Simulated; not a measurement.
**BSO (quartet): trial inputs and their diagnosis at a displaced geometry (v2)**

3 inputs are run for BSO (quartet) as typed; the log has to tell whether the result can be used and what must change.

The runs use an electronic-structure code, Gaussian basis; the settings change from run to run.

41 further runs of the same task are left out: 15 for a known fault of the program, 13 that didn't finish, 13 set aside as unsound or not needed.

### Step 1. The system

The geometry is a PBE0/def2-TZVP stationary point (not a proven minimum) with its atoms shifted at random (size 0.100 Å).

3 atoms, charge 0, spin multiplicity 4.

Atoms are counted from 1 here; the program's logs count them from 0.

Bond lengths: B1–S2 1.763 Å, S2–O3 1.538 Å. Angles: B1–S2–O3 110.6°.

### Step 2. Try 1

in.yaml reads:

```yaml
crystal:
  periodic: [false, false, false]
  atoms:
    - {symbol: B, position_ang: [0.113778, -0.586796, 1.520188]}
    - {symbol: S, position_ang: [-0.051097, 0.418388, 0.081602]}
    - {symbol: O, position_ang: [0.025524, -0.442001, -1.190752]}
basis:
  gaussian: {orbitals: STO-3G}
magnetization: {spin_polarized: false, initial_magnetization: 3}
correlation: {method: sc_nevpt2, electrons: valence, active_space: {window: {electrons: 5, orbitals: 5}, states: [{multiplicity: 4, irrep: 12, weights: [1]}]}}
```

Started as:

```
$ dft run in.yaml --threads 1 --pin off --events-out ev --progress --plain --max-ram 2393MiB
```

The log of the run:

```text
Functional definition: HF
  name "HF"
  cite "Fock, Z. Phys. 61, 126 (1930) doi:10.1007/BF01340294"
  parent pbe
  exchange = exact_x
  correlation = 0
the irreps are read with x along [0.025, 0.003, 1.000], y along [0.126, -0.992, 0.000] and z along [0.992, 0.126, -0.026] of the geometry given
329 factors; integrals over basis functions are off by at most 3.8e-8 eV
mean field evaluation 1: about -13360.0513 eV, gradient 2.2e1 eV
mean field evaluation 2: about -13360.1253 eV, gradient 2.2e1 eV
mean field evaluation 4: about -13364.5485 eV, gradient 6.6e0 eV
mean field evaluation 8: about -13366.1773 eV, gradient 8.7e-1 eV
mean field evaluation 16: about -13366.1842 eV, gradient 2.0e-6 eV
mean field evaluation 32: about -13364.2705 eV, gradient 1.3e-5 eV
mean field evaluation 64: about -13365.6053 eV, gradient 8.4e-3 eV
mean field evaluation 96: about -13364.4790 eV, gradient 6.6e0 eV
mean field -13366.18416473 eV, -491.1982081288 hartree, gradient 2.0e-6 eV, S^2 3.750000; 13 other end points of the search recorded, 0 dependent functions left out
reference -13366.18416473 eV, -491.1982081288 hartree; 16, 13 occupied and 3, 6 virtual orbitals, 329 factors
Error: the irrep 12 is not accepted for these orbitals, which take A', A'', or 1 to 2
```

It took 3.7 s on 1 thread of Intel Xeon at 2.50GHz, shared host.

Diagnosis: The run stopped with an error. The symmetry label isn't in the molecule's group. To mend it, name an irrep that the log lists.

### Step 3. Try 2

in.yaml reads:

```yaml
crystal:
  periodic: [false, false, false]
  atoms:
    - {symbol: B, position_ang: [0.113778, -0.586796, 1.520188]}
    - {symbol: S, position_ang: [-0.051097, 0.418388, 0.081602]}
    - {symbol: O, position_ang: [0.025524, -0.442001, -1.190752]}
basis:
  gaussian: {orbitals: def2-SVP}
magnetization: {spin_polarized: false, initial_magnetization: 3}
correlation: {active_space: {ras: {orbitals: [6, 3, 30], electrons: 16, max_holes: 2, max_particles: 2}, fixed_orbitals: true}}
output: {forces: true}
```

The command is unchanged.

The log of the run:

```text
Functional definition: HF
  name "HF"
  cite "Fock, Z. Phys. 61, 126 (1930) doi:10.1007/BF01340294"
  parent pbe
  exchange = exact_x
  correlation = 0
432 factors; integrals over basis functions are off by at most 1.3e-3 eV
mean field evaluation 1: about -13510.9064 eV, gradient 3.0e1 eV
mean field evaluation 2: about -13510.9732 eV, gradient 3.0e1 eV
mean field evaluation 4: about -13514.3426 eV, gradient 6.9e0 eV
mean field evaluation 8: about -13515.5362 eV, gradient 1.9e0 eV
mean field evaluation 16: about -13515.5910 eV, gradient 1.4e-6 eV
mean field evaluation 32: about -13509.2655 eV, gradient 2.6e1 eV
mean field evaluation 64: about -13514.7379 eV, gradient 4.4e0 eV
mean field evaluation 96: about -13514.9558 eV, gradient 8.4e-1 eV
mean field evaluation 128: about -13514.1753 eV, gradient 2.0e-4 eV
mean field -13515.59104376 eV, -496.6888096614 hartree, gradient 1.8e-6 eV, S^2 3.750000; 13 other end points of the search recorded, 0 dependent functions left out
reference -13515.59104376 eV, -496.6888096614 hartree; 16, 13 occupied and 30, 33 virtual orbitals, 432 factors
Error: 16 electrons in 39 orbitals form no window around the highest filled level of the reference
```

Wall time 8.5 s (1 thread of Intel Xeon at 2.50GHz, shared host).

Diagnosis: The run stopped with an error. The electron count of the restricted space is wrong. To mend it, count the correlated electrons again.

### Step 4. Try 3

in.yaml reads:

```yaml
crystal:
  periodic: [false, false, false]
  atoms:
    - {symbol: B, position_ang: [-0.001097, 0.468388, 0.081602]}
    - {symbol: S, position_ang: [-0.051097, 0.418388, 0.081602]}
    - {symbol: O, position_ang: [0.025524, -0.442001, -1.190752]}
basis:
  gaussian: {orbitals: cc-pVDZ}
magnetization: {spin_polarized: false, initial_magnetization: 3}
hamiltonian: {pseudopotentials: {relativity: none}}
correlation: {method: mp2, electrons: outside_noble_gas}
accuracy: high
output: {forces: true}
```

The command is unchanged.

The log of the run (excerpt; [...] marks lines left out):

```text
Functional definition: HF
  name "HF"
  cite "Fock, Z. Phys. 61, 126 (1930) doi:10.1007/BF01340294"
  parent pbe
[...]
773 factors; integrals over basis functions are off by at most 3.1e-9 eV
[...]
mean field -2826.52548054 eV, -103.8728955219 hartree, gradient 6.2e-8 eV, S^2 3.750000; 11 other end points of the search recorded, 0 dependent functions left out
[...]
7 core orbitals not correlated: weight in the atoms' cores, before any rotation towards them, 0.192 or more for the frozen orbitals, at most 0.037 for the correlated occupied ones
reference -2826.52548054 eV, -103.8728955219 hartree; 9, 6 occupied and 30, 33 virtual orbitals, 773 factors
second order -5.80791063 eV of doubles, -0.07591876 eV of singles
[...]
Total energy: -2832.40930993 eV, -104.0891222640 hartree
Atom 0 at    -0.001097     0.468388     0.081602 Å, force 145116.974536 145166.077685    66.676543 eV/Å
Atom 1 at    -0.051097     0.418388     0.081602 Å, force -145114.946457 -145156.808410   -56.843815 eV/Å
Atom 2 at     0.025524    -0.442001    -1.190752 Å, force    -2.028078    -9.269275    -9.832728 eV/Å
Dipole moment:    -0.099214    -0.039740     0.080760 e Å
```

Run time: 18 s. Hardware: 1 thread of Intel Xeon at 2.50GHz, shared host.

**Diagnosis.** The run converged, which proves nothing about the input. One atom lies on top of another. The shortest distance is 0.07 Å, against 1.54 Å in the geometry of step 1. Its energy belongs to another geometry. To mend it, restore its position.

### Step 5. Summary

```csv
try,level,ended,cause,time
1,"NEVPT2(5,5)/STO-3G",stopped by an error,the symmetry label isn't in the molecule's group,3.7 s
2,CISD/def2-SVP,stopped by an error,the electron count of the restricted space is wrong,8.5 s
3,MP2 on ROHF/cc-pVDZ,converged,one atom lies on top of another,18 s
```

2 stopped by an error, 1 converged. The input that converges on a wrong geometry or spin is the dangerous one: no error points at it, so geometry and ⟨S²⟩ have to be checked.
